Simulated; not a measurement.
# AlSiN (triplet): PBE, r2SCAN, PBE0, B3LYP, wB97M-V, B2PLYP over vertical spin and charge gaps, cc-pVTZ

How well do these functionals follow the top wave-function level for AlSiN (triplet) over vertical spin and charge gaps?

Method: cc-pVTZ, all electrons in the functionals, frozen cores in the correlation of double hybrids and RPA; program: unnamed code, Gaussian basis.

The runs, in order: PBE, r2SCAN, PBE0, B3LYP, wB97M-V, B2PLYP, at charge 0, triplet; charge 0, singlet; charge 0, quintet; charge 1, doublet; charge 1, quartet.

10 further runs of the same task are left out: 4 for a known fault of the program, 6 set aside as unsound or not needed.

### 1 The system

The geometry is a PBE0/def2-TZVP stationary point (not a proven minimum).

3 atoms, charge 0, spin multiplicity 3.

Atoms are counted from 1 here; the program's logs count them from 0.

Bond lengths: Al1–Si2 2.464 Å, Si2–N3 1.576 Å. Angles: Al1–Si2–N3 180.0°.

No dispersion term is added; wB97M-V holds VV10 nonlocal correlation. B3LYP takes the VWN-RPA correlation.

The geometry shown and the zero of energy belong to the point charge 0, triplet. The yardstick, UCCSD(T), and other wave-function levels (R restricted, U unrestricted, valence and pair active spaces) come from earlier runs.

### 2 PBE, charge 0, triplet

Input file in.yaml:

```yaml
crystal:
  periodic: [false, false, false]
  atoms:
    - {symbol: Al, position_ang: [0.000000, 0.000000, 2.168200]}
    - {symbol: Si, position_ang: [0.000000, 0.000000, -0.296000]}
    - {symbol: N, position_ang: [0.000000, 0.000000, -1.872200]}
basis:
  gaussian: {orbitals: cc-pVTZ}
magnetization: {spin_polarized: true, initial_magnetization: 2}
hamiltonian: {xc: {name: PBE}}
output: {orbitals: {seedname: orbitals}}
```

Run with:

```console
$ dft run in.yaml --threads 2 --pin off --events-out ev --progress --plain --max-ram 16896MiB --backend cuda --devices 0, --max-vram 18GiB
```

Output, shortened:

```text
Functional definition: PBE
  name "PBE"
  cite "Perdew, Burke & Ernzerhof, Phys. Rev. Lett. 77, 3865 (1996) doi:10.1103/PhysRevLett.77.3865"
  parent pbe
[...]
723 factors; their error is unknown
[...]
mean field -15951.52813861 eV, -586.2078467596 hartree, gradient 2.5e-5 eV, S^2 2.014596; 11 other end points of the search recorded, 0 dependent functions left out
reference -15951.52816944 eV, -586.2078478927 hartree; 18, 16 occupied and 80, 82 virtual orbitals, 723 factors
Total energy: -15951.52816944 eV, -586.2078478927 hartree
```

Run time: 3.1 s. Hardware: 1 × H100 (card shared with other runs) with 2 threads of AMD EPYC 7R13, shared host; peak host memory 0.8 GiB.

From the report: ⟨S²⟩ of the determinant 2.015 (pure triplet: 2.00).

### 3 PBE, charge 0, singlet

in.yaml, as its differences from that of step 2:

```diff
@@ -8,3 +8,3 @@
   gaussian: {orbitals: cc-pVTZ}
-magnetization: {spin_polarized: true, initial_magnetization: 2}
+magnetization: {spin_polarized: true, initial_magnetization: 0}
 hamiltonian: {xc: {name: PBE}}
```

Run with:

```console
$ dft run in.yaml --threads 1 --pin off --events-out ev --progress --plain --max-ram 2816MiB --backend cpu
```

Output, shortened:

```text
Functional definition: PBE
  name "PBE"
  cite "Perdew, Burke & Ernzerhof, Phys. Rev. Lett. 77, 3865 (1996) doi:10.1103/PhysRevLett.77.3865"
  parent pbe
[...]
723 factors; their error is unknown
[...]
mean field -15952.85701698 eV, -586.2566821393 hartree, gradient 8.9e-6 eV, S^2 0.000000; 7 other end points of the search recorded, 0 dependent functions left out
reference -15952.85704607 eV, -586.2566832083 hartree; 17, 17 occupied and 81, 81 virtual orbitals, 723 factors
Total energy: -15952.85704607 eV, -586.2566832083 hartree
```

It took 4.9 s on 1 thread of AMD EPYC 7R13, shared host.

From the report: ⟨S²⟩ of the determinant 0.000 (pure singlet: 0.00).

From charge 0, triplet: -128.2 kJ/mol.

### 4 PBE, charge 0, quintet

in.yaml, as its differences from that of step 3:

```diff
@@ -8,3 +8,3 @@
   gaussian: {orbitals: cc-pVTZ}
-magnetization: {spin_polarized: true, initial_magnetization: 0}
+magnetization: {spin_polarized: true, initial_magnetization: 4}
 hamiltonian: {xc: {name: PBE}}
```

Run with:

```console
$ dft run in.yaml --threads 2 --pin off --events-out ev --progress --plain --max-ram 16896MiB --backend cuda --devices 0, --max-vram 18GiB
```

Output, shortened:

```text
Functional definition: PBE
  name "PBE"
  cite "Perdew, Burke & Ernzerhof, Phys. Rev. Lett. 77, 3865 (1996) doi:10.1103/PhysRevLett.77.3865"
  parent pbe
[...]
723 factors; their error is unknown
[...]
mean field -15949.73349518 eV, -586.1418948302 hartree, gradient 6.0e-5 eV, S^2 6.006326; 11 other end points of the search recorded, 0 dependent functions left out
reference -15949.73352703 eV, -586.1418960008 hartree; 19, 15 occupied and 79, 83 virtual orbitals, 723 factors
Total energy: -15949.73352703 eV, -586.1418960008 hartree
```

Run time: 6 s. Hardware: 1 × H100 (card shared with other runs) with 2 threads of AMD EPYC 7R13, shared host; peak host memory 0.8 GiB.

From the report: ⟨S²⟩ of the determinant 6.006 (pure quintet: 6.00).

From charge 0, triplet: +173.2 kJ/mol.

### 5 PBE, charge 1, doublet

in.yaml, as its differences from that of step 4:

```diff
@@ -8,3 +8,4 @@
   gaussian: {orbitals: cc-pVTZ}
-magnetization: {spin_polarized: true, initial_magnetization: 4}
+total_charge: 1
+magnetization: {spin_polarized: true, initial_magnetization: 1}
 hamiltonian: {xc: {name: PBE}}
```

Same command.

Output, shortened:

```text
Functional definition: PBE
  name "PBE"
  cite "Perdew, Burke & Ernzerhof, Phys. Rev. Lett. 77, 3865 (1996) doi:10.1103/PhysRevLett.77.3865"
  parent pbe
[...]
723 factors; their error is unknown
[...]
mean field -15944.31448720 eV, -585.9427499600 hartree, gradient 1.3e-5 eV, S^2 0.785304; 6 other end points of the search recorded, 0 dependent functions left out
reference -15944.31451992 eV, -585.9427511625 hartree; 17, 16 occupied and 81, 82 virtual orbitals, 723 factors
Total energy: -15944.31451992 eV, -585.9427511625 hartree
```

It took 1.6 s on 1 × H100 (card shared with other runs) with 2 threads of AMD EPYC 7R13, shared host; peak host memory 0.81 GiB.

From the report: ⟨S²⟩ of the determinant 0.785 (pure doublet: 0.75).

From charge 0, triplet: +696.0 kJ/mol.

### 6 PBE, charge 1, quartet

in.yaml, as its differences from that of step 5:

```diff
@@ -9,3 +9,3 @@
 total_charge: 1
-magnetization: {spin_polarized: true, initial_magnetization: 1}
+magnetization: {spin_polarized: true, initial_magnetization: 3}
 hamiltonian: {xc: {name: PBE}}
```

Launched as before.

Output, shortened:

```text
Functional definition: PBE
  name "PBE"
  cite "Perdew, Burke & Ernzerhof, Phys. Rev. Lett. 77, 3865 (1996) doi:10.1103/PhysRevLett.77.3865"
  parent pbe
[...]
723 factors; their error is unknown
[...]
mean field -15942.56389669 eV, -585.8784169453 hartree, gradient 2.8e-5 eV, S^2 3.760394; 11 other end points of the search recorded, 0 dependent functions left out
reference -15942.56393246 eV, -585.8784182599 hartree; 18, 15 occupied and 80, 83 virtual orbitals, 723 factors
Total energy: -15942.56393246 eV, -585.8784182599 hartree
```

Run time: 3.2 s. Hardware: 1 × H100 (card shared with other runs) with 2 threads of AMD EPYC 7R13, shared host; peak host memory 0.8 GiB.

From the report: ⟨S²⟩ of the determinant 3.760 (pure quartet: 3.75).

From charge 0, triplet: +864.9 kJ/mol.

### 7 r2SCAN, charge 0, triplet

in.yaml, as its differences from that of step 6:

```diff
@@ -8,5 +8,3 @@
   gaussian: {orbitals: cc-pVTZ}
-total_charge: 1
-magnetization: {spin_polarized: true, initial_magnetization: 3}
-hamiltonian: {xc: {name: PBE}}
-output: {orbitals: {seedname: orbitals}}
+magnetization: {spin_polarized: true, initial_magnetization: 2}
+hamiltonian: {xc: {name: r2SCAN}}
```

Same command.

Output, shortened:

```text
Functional definition: r2SCAN
  name "r2SCAN"
  cite "Furness, Kaplan, Ning, Perdew & Sun, J. Phys. Chem. Lett. 11, 8208 (2020) doi:10.1021/acs.jpclett.0c02405"
  cite "Furness, Kaplan, Ning, Perdew & Sun, J. Phys. Chem. Lett. 11, 9248 (2020) doi:10.1021/acs.jpclett.0c03077"
  parent r2scan
[...]
723 factors; their error is unknown
[...]
mean field -15958.37983692 eV, -586.4596420284 hartree, gradient 2.2e-5 eV, S^2 2.067671; 13 other end points of the search recorded, 0 dependent functions left out
reference -15958.37984973 eV, -586.4596424992 hartree; 18, 16 occupied and 80, 82 virtual orbitals, 723 factors
Total energy: -15958.37984973 eV, -586.4596424992 hartree
```

It took 11 s on 1 × H100 (card shared with other runs) with 2 threads of AMD EPYC 7R13, shared host; peak host memory 0.83 GiB.

From the report: ⟨S²⟩ of the determinant 2.068 (pure triplet: 2.00).

### 8 r2SCAN, charge 0, singlet

in.yaml, as its differences from that of step 7:

```diff
@@ -8,3 +8,3 @@
   gaussian: {orbitals: cc-pVTZ}
-magnetization: {spin_polarized: true, initial_magnetization: 2}
+magnetization: {spin_polarized: true, initial_magnetization: 0}
 hamiltonian: {xc: {name: r2SCAN}}
```

Run with:

```console
$ dft run in.yaml --threads 1 --pin off --events-out ev --progress --plain --max-ram 2816MiB --backend cpu
```

Output, shortened:

```text
Functional definition: r2SCAN
  name "r2SCAN"
  cite "Furness, Kaplan, Ning, Perdew & Sun, J. Phys. Chem. Lett. 11, 8208 (2020) doi:10.1021/acs.jpclett.0c02405"
  cite "Furness, Kaplan, Ning, Perdew & Sun, J. Phys. Chem. Lett. 11, 9248 (2020) doi:10.1021/acs.jpclett.0c03077"
  parent r2scan
[...]
723 factors; their error is unknown
[...]
mean field -15959.54628827 eV, -586.5025083251 hartree, gradient 5.4e-6 eV, S^2 0.000000; 5 other end points of the search recorded, 0 dependent functions left out
reference -15959.54630023 eV, -586.5025087644 hartree; 17, 17 occupied and 81, 81 virtual orbitals, 723 factors
Total energy: -15959.54630023 eV, -586.5025087644 hartree
```

It took 16 s on 1 thread of AMD EPYC 7R13, shared host; peak memory 0.26 GiB.

From the report: ⟨S²⟩ of the determinant 0.000 (pure singlet: 0.00).

From charge 0, triplet: -112.5 kJ/mol.

### 9 r2SCAN, charge 0, quintet

in.yaml, as its differences from that of step 8:

```diff
@@ -8,3 +8,3 @@
   gaussian: {orbitals: cc-pVTZ}
-magnetization: {spin_polarized: true, initial_magnetization: 0}
+magnetization: {spin_polarized: true, initial_magnetization: 4}
 hamiltonian: {xc: {name: r2SCAN}}
```

Run with:

```console
$ dft run in.yaml --threads 2 --pin off --events-out ev --progress --plain --max-ram 16896MiB --backend cuda --devices 0, --max-vram 18GiB
```

Output, shortened:

```text
Functional definition: r2SCAN
  name "r2SCAN"
  cite "Furness, Kaplan, Ning, Perdew & Sun, J. Phys. Chem. Lett. 11, 8208 (2020) doi:10.1021/acs.jpclett.0c02405"
  cite "Furness, Kaplan, Ning, Perdew & Sun, J. Phys. Chem. Lett. 11, 9248 (2020) doi:10.1021/acs.jpclett.0c03077"
  parent r2scan
[...]
723 factors; their error is unknown
[...]
mean field -15956.92374358 eV, -586.4061315854 hartree, gradient 1.2e-5 eV, S^2 6.016629; 2 other end points of the search recorded, 0 dependent functions left out
reference -15956.92375664 eV, -586.4061320652 hartree; 19, 15 occupied and 79, 83 virtual orbitals, 723 factors
Total energy: -15956.92375664 eV, -586.4061320652 hartree
```

Wall time 2.1 s (1 × H100 (card shared with other runs) with 2 threads of AMD EPYC 7R13, shared host); peak host memory 0.82 GiB.

From the report: ⟨S²⟩ of the determinant 6.017 (pure quintet: 6.00).

From charge 0, triplet: +140.5 kJ/mol.

### 10 r2SCAN, charge 1, doublet

in.yaml, as its differences from that of step 9:

```diff
@@ -8,3 +8,4 @@
   gaussian: {orbitals: cc-pVTZ}
-magnetization: {spin_polarized: true, initial_magnetization: 4}
+total_charge: 1
+magnetization: {spin_polarized: true, initial_magnetization: 1}
 hamiltonian: {xc: {name: r2SCAN}}
```

Launched as before.

Output, shortened:

```text
Functional definition: r2SCAN
  name "r2SCAN"
  cite "Furness, Kaplan, Ning, Perdew & Sun, J. Phys. Chem. Lett. 11, 8208 (2020) doi:10.1021/acs.jpclett.0c02405"
  cite "Furness, Kaplan, Ning, Perdew & Sun, J. Phys. Chem. Lett. 11, 9248 (2020) doi:10.1021/acs.jpclett.0c03077"
  parent r2scan
[...]
723 factors; their error is unknown
[...]
mean field -15951.00833434 eV, -586.1887443052 hartree, gradient 1.2e-5 eV, S^2 0.950093; 6 other end points of the search recorded, 0 dependent functions left out
reference -15951.00834823 eV, -586.1887448157 hartree; 17, 16 occupied and 81, 82 virtual orbitals, 723 factors
Total energy: -15951.00834823 eV, -586.1887448157 hartree
```

Wall time 3 s (1 × H100 (card shared with other runs) with 2 threads of AMD EPYC 7R13, shared host); peak host memory 0.83 GiB.

From the report: ⟨S²⟩ of the determinant 0.950 (pure doublet: 0.75).

From charge 0, triplet: +711.2 kJ/mol.

### 11 r2SCAN, charge 1, quartet

in.yaml, as its differences from that of step 10:

```diff
@@ -9,3 +9,3 @@
 total_charge: 1
-magnetization: {spin_polarized: true, initial_magnetization: 1}
+magnetization: {spin_polarized: true, initial_magnetization: 3}
 hamiltonian: {xc: {name: r2SCAN}}
```

Same command.

Output, shortened:

```text
Functional definition: r2SCAN
  name "r2SCAN"
  cite "Furness, Kaplan, Ning, Perdew & Sun, J. Phys. Chem. Lett. 11, 8208 (2020) doi:10.1021/acs.jpclett.0c02405"
  cite "Furness, Kaplan, Ning, Perdew & Sun, J. Phys. Chem. Lett. 11, 9248 (2020) doi:10.1021/acs.jpclett.0c03077"
  parent r2scan
[...]
723 factors; their error is unknown
[...]
mean field -15949.60762049 eV, -586.1372690207 hartree, gradient 1.9e-5 eV, S^2 3.780378; 13 other end points of the search recorded, 0 dependent functions left out
reference -15949.60763482 eV, -586.1372695472 hartree; 18, 15 occupied and 80, 83 virtual orbitals, 723 factors
Total energy: -15949.60763482 eV, -586.1372695472 hartree
```

It took 4.7 s on 1 × H100 (card shared with other runs) with 2 threads of AMD EPYC 7R13, shared host; peak host memory 0.83 GiB.

From the report: ⟨S²⟩ of the determinant 3.780 (pure quartet: 3.75).

From charge 0, triplet: +846.4 kJ/mol.

### 12 PBE0, charge 0, triplet

in.yaml, as its differences from that of step 11:

```diff
@@ -8,4 +8,4 @@
   gaussian: {orbitals: cc-pVTZ}
-total_charge: 1
-magnetization: {spin_polarized: true, initial_magnetization: 3}
-hamiltonian: {xc: {name: r2SCAN}}
+magnetization: {spin_polarized: true, initial_magnetization: 2}
+hamiltonian: {xc: {name: PBE0}}
+output: {orbitals: {seedname: orbitals}}
```

Same command.

Output, shortened:

```text
Functional definition: PBE0
  name "PBE0"
  cite "Adamo & Barone, J. Chem. Phys. 110, 6158 (1999) doi:10.1063/1.478522"
  cite "Perdew, Burke & Ernzerhof, Phys. Rev. Lett. 77, 3865 (1996) doi:10.1103/PhysRevLett.77.3865"
  parent pbe
[...]
747 factors; their error is unknown
[...]
mean field -15952.23470677 eV, -586.2338126609 hartree, gradient 9.0e-6 eV, S^2 2.077925; 5 other end points of the search recorded, 0 dependent functions left out
reference -15952.23472986 eV, -586.2338135093 hartree; 18, 16 occupied and 80, 82 virtual orbitals, 747 factors
Total energy: -15952.23472986 eV, -586.2338135093 hartree
```

It took 4 s on 1 × H100 (card shared with other runs) with 2 threads of AMD EPYC 7R13, shared host; peak host memory 0.82 GiB.

From the report: ⟨S²⟩ of the determinant 2.078 (pure triplet: 2.00).

### 13 PBE0, charge 0, singlet

in.yaml, as its differences from that of step 12:

```diff
@@ -8,3 +8,3 @@
   gaussian: {orbitals: cc-pVTZ}
-magnetization: {spin_polarized: true, initial_magnetization: 2}
+magnetization: {spin_polarized: true, initial_magnetization: 0}
 hamiltonian: {xc: {name: PBE0}}
```

Run with:

```console
$ dft run in.yaml --threads 1 --pin off --events-out ev --progress --plain --max-ram 2816MiB --backend cpu
```

Output, shortened:

```text
Functional definition: PBE0
  name "PBE0"
  cite "Adamo & Barone, J. Chem. Phys. 110, 6158 (1999) doi:10.1063/1.478522"
  cite "Perdew, Burke & Ernzerhof, Phys. Rev. Lett. 77, 3865 (1996) doi:10.1103/PhysRevLett.77.3865"
  parent pbe
[...]
747 factors; their error is unknown
[...]
mean field -15953.58690838 eV, -586.2835051533 hartree, gradient 3.1e-6 eV, S^2 0.067585; 5 other end points of the search recorded, 0 dependent functions left out
reference -15953.58693043 eV, -586.2835059637 hartree; 17, 17 occupied and 81, 81 virtual orbitals, 747 factors
Total energy: -15953.58693043 eV, -586.2835059637 hartree
```

Wall time 9.5 s (1 thread of AMD EPYC 7R13, shared host); peak memory 0.29 GiB.

From the report: ⟨S²⟩ of the determinant 0.068 (pure singlet: 0.00).

From charge 0, triplet: -130.5 kJ/mol.

(Part 1 of 3 ends here.)
